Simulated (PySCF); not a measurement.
# C2H3ClO (acetyl chloride) at BHLYP/cc-pVDZ

Aim: the vertical singlet–triplet gap of C2H3ClO (acetyl chloride) at BHLYP/cc-pVDZ, from 2 runs. The job is set up through a Python script.

Program for the calculation: PySCF 2.14.0.

1 further run of the same task is left out (set aside as unsound or not needed).

**The experiment to reproduce.**

From NIST CCCBDB, for the gas: dipole moment 2.72 D.

The runs below are set against these values where they give the same quantity.

## (1) The structure to begin with

The species is C2H3ClO (7 atoms), meant as a singlet with charge 0. As SMILES, `CC(=O)Cl`. The coordinates come from a PBE0-D4/def2-TZVP relaxation.

Bond lengths: C1–C2 1.491 Å, C2–O3 1.179 Å, C2–Cl4 1.794 Å, C1–H5 1.089 Å, C1–H6 1.091 Å, C1–H7 1.091 Å. Angles: C1–C2–O3 127.8°, C1–C2–Cl4 111.8°, O3–C2–Cl4 120.4°, C2–C1–H5 109.4°, C2–C1–H6 109.4°, C2–C1–H7 109.4°, H5–C1–H6 110.6°, H5–C1–H7 110.6°, H6–C1–H7 107.3°.

## (2) A single-point energy at BHLYP/cc-pVDZ

input.py

```python
# CC(=O)Cl
from pyscf import gto, dft

mol = gto.Mole()
mol.atom = '''
C    0.144710   0.666770   0.108700
C    0.017280  -0.815930   0.021550
O    0.681540  -1.630880   0.555040
Cl  -1.337090  -1.306820  -1.047030
H    0.973300   0.921250   0.767410
H   -0.788440   1.089970   0.484050
H    0.308710   1.075650  -0.889730
'''
mol.basis = 'cc-pvdz'
mol.max_memory = 1860
mol.verbose = 4
mol.build()

myscf = dft.RKS(mol)
myscf.xc = 'bhandhlyp'
myscf.conv_tol = 1e-10
myscf.grids.level = 5
myscf.kernel()
if not myscf.converged:
    myscf = myscf.newton().run(myscf.mo_coeff, myscf.mo_occ)

energy = myscf.e_tot
print('E(%s) = %.9f' % ('BHLYP', energy))
```

Run with:

```bash
$ OMP_NUM_THREADS=1 python input.py
```

The program printed:

```text
PySCF version 2.14.0

[INPUT] num. atoms = 7
[INPUT] num. electrons = 40
[INPUT] charge = 0
[INPUT] spin (= nelec alpha-beta = 2S) = 0
[INPUT] symmetry False subgroup None
[INPUT] Mole.unit = angstrom
[INPUT] Symbol           X                Y                Z      unit          X                Y                Z       unit  Magmom
[INPUT]  1 C      0.144710000000   0.666770000000   0.108700000000 AA    0.273462267486   1.260012688076   0.205413229740 Bohr   0.0
[INPUT]  2 C      0.017280000000  -0.815930000000   0.021550000000 AA    0.032654467432  -1.541884236816   0.040723597984 Bohr   0.0
[INPUT]  3 O      0.681540000000  -1.630880000000   0.555040000000 AA    1.287923942936  -3.081916542031   1.048873588179 Bohr   0.0
[INPUT]  4 Cl    -1.337090000000  -1.306820000000  -1.047030000000 AA   -2.526733903895  -2.469531894104  -1.978599944203 Bohr   0.0
[INPUT]  5 H      0.973300000000   0.921250000000   0.767410000000 AA    1.839270437039   1.740910192256   1.450194725252 Bohr   0.0
[INPUT]  6 H     -0.788440000000   1.089970000000   0.484050000000 AA   -1.489935665652   2.059744783992   0.914721930596 Bohr   0.0
[INPUT]  7 H      0.308710000000   1.075650000000  -0.889730000000 AA    0.583377351914   2.032683905888  -1.681346024809 Bohr   0.0

nuclear repulsion = 149.658224771017
number of shells = 29
number of NR pGTOs = 140
number of NR cGTOs = 75
basis = cc-pvdz
ecp = {}

******** <class 'pyscf.dft.rks.RKS'> ********
method = RKS
initial guess = minao
damping factor = 0
level_shift factor = 0
DIIS = <class 'pyscf.scf.diis.CDIIS'>
diis_start_cycle = 1
diis_space = 8
diis_damp = 0
SCF conv_tol = 1e-10
SCF conv_tol_grad = None
SCF max_cycles = 50
direct_scf = True
direct_scf_tol = 1e-13
XC library pyscf.dft.libxc version 7.0.0
    S. Lehtola, C. Steigemann, M. J.T. Oliveira, and M. A.L. Marques.,  SoftwareX 7, 1–5 (2018)
XC functionals = bhandhlyp
    Defined through Gaussian implementation.
radial grids:
    Treutler-Ahlrichs [JCP 102, 346 (1995); DOI:10.1063/1.469408] (M4) radial grids

becke partition: Becke, JCP 88, 2547 (1988); DOI:10.1063/1.454033
pruning grids: <function nwchem_prune>
grids dens level: 5
symmetrized grids: False
atomic radii adjust function: <function treutler_atomic_radii_adjust>
small_rho_cutoff = 0
Set gradient conv threshold to 1e-05
Initial guess from minao.
tot grids = 242608
init E= -613.862824340914
  HOMO = -0.374026652173493  LUMO = -0.0477431206563188  gap/eV = 8.87863
cycle= 1 E= -613.237125081811  delta_E= 0.626  |g|= 0.794  |ddm|= 2.42
  HOMO = -0.269500653190893  LUMO = 0.004177650739702  gap/eV = 7.44717
cycle= 2 E= -613.049442339841  delta_E= 0.188  |g|= 1.31  |ddm|= 1.37
  HOMO = -0.355273480074534  LUMO = 0.00752625593997802  gap/eV = 9.87228
cycle= 3 E= -613.371405954569  delta_E= -0.322  |g|= 0.0828  |ddm|= 0.882
  HOMO = -0.356643391743068  LUMO = 0.0221610021072127  gap/eV = 10.30779
cycle= 4 E= -613.372971885338  delta_E= -0.00157  |g|= 0.0418  |ddm|= 0.118
  HOMO = -0.36247131293068  LUMO = 0.018006618224998  gap/eV = 10.35333
cycle= 5 E= -613.373426029792  delta_E= -0.000454  |g|= 0.00824  |ddm|= 0.0486
  HOMO = -0.361246013008705  LUMO = 0.0203454374254504  gap/eV = 10.38363
cycle= 6 E= -613.37345057483  delta_E= -2.45e-05  |g|= 0.00271  |ddm|= 0.0103
  HOMO = -0.361943409672936  LUMO = 0.0199529323762802  gap/eV = 10.39193
cycle= 7 E= -613.373454123021  delta_E= -3.55e-06  |g|= 0.000833  |ddm|= 0.00579
  HOMO = -0.362060764741415  LUMO = 0.0199507283450893  gap/eV = 10.39506
cycle= 8 E= -613.373454423713  delta_E= -3.01e-07  |g|= 0.000269  |ddm|= 0.00158
  HOMO = -0.362045117349763  LUMO = 0.0199843629181014  gap/eV = 10.39555
cycle= 9 E= -613.373454447735  delta_E= -2.4e-08  |g|= 5.57e-05  |ddm|= 0.000395
  HOMO = -0.362051627985192  LUMO = 0.0199893166791503  gap/eV = 10.39586
cycle= 10 E= -613.373454448736  delta_E= -1e-09  |g|= 8.47e-06  |ddm|= 8.55e-05
  HOMO = -0.362052937046781  LUMO = 0.019988196041842  gap/eV = 10.39587
cycle= 11 E= -613.373454448754  delta_E= -1.8e-11  |g|= 3.36e-06  |ddm|= 1.2e-05
  HOMO = -0.362052400652067  LUMO = 0.0199879883557021  gap/eV = 10.39585
Extra cycle  E= -613.373454448751  delta_E= 2.73e-12  |g|= 4.09e-06  |ddm|= 5.36e-06
converged SCF energy = -613.373454448751
E(BHLYP) = -613.373454449
```

Run time: 15 s. Hardware: 1 thread of Arm Neoverse V1, shared host; peak memory 0.37 GiB.

## (3) The triplet

input.xyz

```xyz
7
C2H3ClO
C      0.144710     0.666770     0.108700
C      0.017280    -0.815930     0.021550
O      0.681540    -1.630880     0.555040
Cl    -1.337090    -1.306820    -1.047030
H      0.973300     0.921250     0.767410
H     -0.788440     1.089970     0.484050
H      0.308710     1.075650    -0.889730
```

job.py

```python
from pyscf import gto, dft

molecule = gto.M(
    atom='input.xyz',
    max_memory=1860,
    basis='cc-pvdz',
    verbose=4,
    spin=2,
)

mf = dft.UKS(molecule, xc='bhandhlyp')
mf.grids.level = 5
mf.conv_tol = 1e-10
mf.kernel()
if not mf.converged:
    mf = mf.newton().run(mf.mo_coeff, mf.mo_occ)

e_final = mf.e_tot
print('E = %.10f Eh' % e_final)
```

Run with:

```bash
$ OMP_NUM_THREADS=1 python job.py
```

The program printed:

```text
PySCF version 2.14.0

[INPUT] num. atoms = 7
[INPUT] num. electrons = 40
[INPUT] charge = 0
[INPUT] spin (= nelec alpha-beta = 2S) = 2
[INPUT] symmetry False subgroup None
[INPUT] Mole.unit = angstrom
[INPUT] Symbol           X                Y                Z      unit          X                Y                Z       unit  Magmom
[INPUT]  1 C      0.144710000000   0.666770000000   0.108700000000 AA    0.273462267486   1.260012688076   0.205413229740 Bohr   0.0
[INPUT]  2 C      0.017280000000  -0.815930000000   0.021550000000 AA    0.032654467432  -1.541884236816   0.040723597984 Bohr   0.0
[INPUT]  3 O      0.681540000000  -1.630880000000   0.555040000000 AA    1.287923942936  -3.081916542031   1.048873588179 Bohr   0.0
[INPUT]  4 Cl    -1.337090000000  -1.306820000000  -1.047030000000 AA   -2.526733903895  -2.469531894104  -1.978599944203 Bohr   0.0
[INPUT]  5 H      0.973300000000   0.921250000000   0.767410000000 AA    1.839270437039   1.740910192256   1.450194725252 Bohr   0.0
[INPUT]  6 H     -0.788440000000   1.089970000000   0.484050000000 AA   -1.489935665652   2.059744783992   0.914721930596 Bohr   0.0
[INPUT]  7 H      0.308710000000   1.075650000000  -0.889730000000 AA    0.583377351914   2.032683905888  -1.681346024809 Bohr   0.0

nuclear repulsion = 149.658224771017
number of shells = 29
number of NR pGTOs = 140
number of NR cGTOs = 75
basis = cc-pvdz
ecp = {}

******** <class 'pyscf.dft.uks.UKS'> ********
method = UKS
initial guess = minao
damping factor = 0
level_shift factor = 0
DIIS = <class 'pyscf.scf.diis.CDIIS'>
diis_start_cycle = 1
diis_space = 8
diis_damp = 0
SCF conv_tol = 1e-10
SCF conv_tol_grad = None
SCF max_cycles = 50
direct_scf = True
direct_scf_tol = 1e-13
number electrons alpha = 21  beta = 19
XC library pyscf.dft.libxc version 7.0.0
    S. Lehtola, C. Steigemann, M. J.T. Oliveira, and M. A.L. Marques.,  SoftwareX 7, 1–5 (2018)
XC functionals = bhandhlyp
    Defined through Gaussian implementation.
radial grids:
    Treutler-Ahlrichs [JCP 102, 346 (1995); DOI:10.1063/1.469408] (M4) radial grids

becke partition: Becke, JCP 88, 2547 (1988); DOI:10.1063/1.454033
pruning grids: <function nwchem_prune>
grids dens level: 5
symmetrized grids: False
atomic radii adjust function: <function treutler_atomic_radii_adjust>
small_rho_cutoff = 0
Set gradient conv threshold to 1e-05
tot grids = 242608
init E= -613.862824340914
[... the frontier-level lines of each cycle are left out ...]


cycle= 1 E= -613.09835300256  delta_E= 0.764  |g|= 0.417  |ddm|= 1.95
cycle= 2 E= -613.051572271827  delta_E= 0.0468  |g|= 0.62  |ddm|= 0.681


cycle= 3 E= -613.197734754147  delta_E= -0.146  |g|= 0.0628  |ddm|= 0.39
cycle= 4 E= -613.203793233166  delta_E= -0.00606  |g|= 0.0384  |ddm|= 0.131
cycle= 5 E= -613.205603425091  delta_E= -0.00181  |g|= 0.0154  |ddm|= 0.0696
cycle= 6 E= -613.206293791232  delta_E= -0.00069  |g|= 0.00684  |ddm|= 0.0508
cycle= 7 E= -613.206406751549  delta_E= -0.000113  |g|= 0.00303  |ddm|= 0.0214
cycle= 8 E= -613.206431110431  delta_E= -2.44e-05  |g|= 0.00118  |ddm|= 0.0104
cycle= 9 E= -613.206435358402  delta_E= -4.25e-06  |g|= 0.000546  |ddm|= 0.00493
cycle= 10 E= -613.206435926333  delta_E= -5.68e-07  |g|= 0.000218  |ddm|= 0.00171
cycle= 11 E= -613.206436021125  delta_E= -9.48e-08  |g|= 0.000112  |ddm|= 0.00055
cycle= 12 E= -613.206436049749  delta_E= -2.86e-08  |g|= 6.27e-05  |ddm|= 0.000367
cycle= 13 E= -613.206436057228  delta_E= -7.48e-09  |g|= 2.26e-05  |ddm|= 0.000163
cycle= 14 E= -613.206436058501  delta_E= -1.27e-09  |g|= 7.12e-06  |ddm|= 7.94e-05
cycle= 15 E= -613.206436058583  delta_E= -8.27e-11  |g|= 2.53e-06  |ddm|= 1.92e-05
Extra cycle  E= -613.206436058592  delta_E= -8.19e-12  |g|= 1.69e-06  |ddm|= 5.26e-06
converged SCF energy = -613.206436058592  <S^2> = 2.0119321  2S+1 = 3.0079442
E = -613.2064360586 Eh
```

Wall time 33 s (1 thread of Arm Neoverse V1, shared host); peak memory 0.4 GiB.

## (4) What came out

At BHLYP/cc-pVDZ:

```
                                        quantity          value
                           singlet: total energy  -613.37345 Eh
                          singlet: dipole moment         2.82 D
                            singlet: HOMO energy       -9.85 eV
                            singlet: LUMO energy        0.54 eV
                          singlet: HOMO–LUMO gap       10.40 eV
                           triplet: total energy  -613.20644 Eh
                          triplet: dipole moment         1.69 D
     triplet: HOMO energy (highest over α and β)       -5.09 eV
      triplet: LUMO energy (lowest over α and β)       -3.86 eV
                                   triplet: ⟨S²⟩          2.012
vertical energy of the triplet above the singlet       4.545 eV
```

At this shape the triplet lies 4.54 eV (439 kJ/mol) above the singlet. At BHLYP/cc-pVDZ: The measured dipole moment is 2.72 D (NIST CCCBDB); the computed value is 0.10 D (4 %) too high.
